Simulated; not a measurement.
C2H4ClN, closed shell: a pair in one relaxed arrangement.

The input file, in.yaml:

```yaml
crystal:
  periodic: [false, false, false]
  atoms:
    - {symbol: C, position_ang: [0.353111, 0.293991, -2.175851]}
    - {symbol: N, position_ang: [1.312232, 0.807049, -1.815266]}
    - {symbol: H, position_ang: [-0.545886, -0.187788, -2.494842]}
    - {symbol: C, position_ang: [-0.109968, -0.122027, 1.375382]}
    - {symbol: Cl, position_ang: [-1.447053, -0.833372, 0.444114]}
    - {symbol: H, position_ang: [-0.517995, 0.656683, 2.014760]}
    - {symbol: H, position_ang: [0.612792, 0.293835, 0.677363]}
    - {symbol: H, position_ang: [0.342665, -0.908270, 1.974237]}
basis:
  gaussian: {orbitals: "def2-TZVPPD.json"}
hamiltonian: {xc: {name: B3LYP}, dispersion: d4}
```

The basis file named in the input lies beside it (Basis Set Exchange, JSON).

Run by:

```bash
dft run in.yaml --threads 4 --pin off --events-out ev --progress --plain --max-ram 9574MiB
```

Output of the program:

```
Functional definition: B3LYP
  name "B3LYP"
  cite "Stephens, Devlin, Chabalowski & Frisch, J. Phys. Chem. 98, 11623 (1994) doi:10.1021/j100096a001"
  cite "Becke, Phys. Rev. A 38, 3098 (1988) doi:10.1103/PhysRevA.38.3098"
  cite "Lee, Yang & Parr, Phys. Rev. B 37, 785 (1988) doi:10.1103/PhysRevB.37.785"
  cite "Vosko, Wilk & Nusair, Can. J. Phys. 58, 1200 (1980) doi:10.1139/p80-159"
  parameter a0 = 0.2
  parameter ax = 0.72
  parameter ac = 0.81
  exchange = (1 - a0 - ax)*slater_x + ax*b88_x + a0*exact_x
  correlation = (1 - ac)*vwn_rpa_c + ac*lyp_c
1097 factors; their error is unknown
mean field evaluation 1: about -16145.9438 eV, gradient 5.9e1 eV
mean field evaluation 2: about -16135.3423 eV, gradient 8.7e1 eV
mean field evaluation 4: about -16153.3323 eV, gradient 6.0e0 eV
mean field evaluation 8: about -16153.4228 eV, gradient 4.9e-1 eV
mean field evaluation 16: about -16153.4231 eV, gradient 3.8e-5 eV
mean field -16153.42312312 eV, -593.6273505911 hartree, gradient 3.8e-5 eV, S^2 0.000000; 0 other end points of the search recorded, 0 dependent functions left out
reference -16153.42341133 eV, -593.6273611829 hartree; 20, 20 occupied and 210, 210 virtual orbitals, 1097 factors
Total energy: -16153.60358468 eV, -593.6339824313 hartree
```

The lines “mean field evaluation” count trial sets of orbitals through the whole run, from several starts and some on an approximate energy, so they need not fall steadily or lie above the final value.

Hardware: 4 CPU threads of an Arm Neoverse V1, shared host. Wall time about 2.1 s.
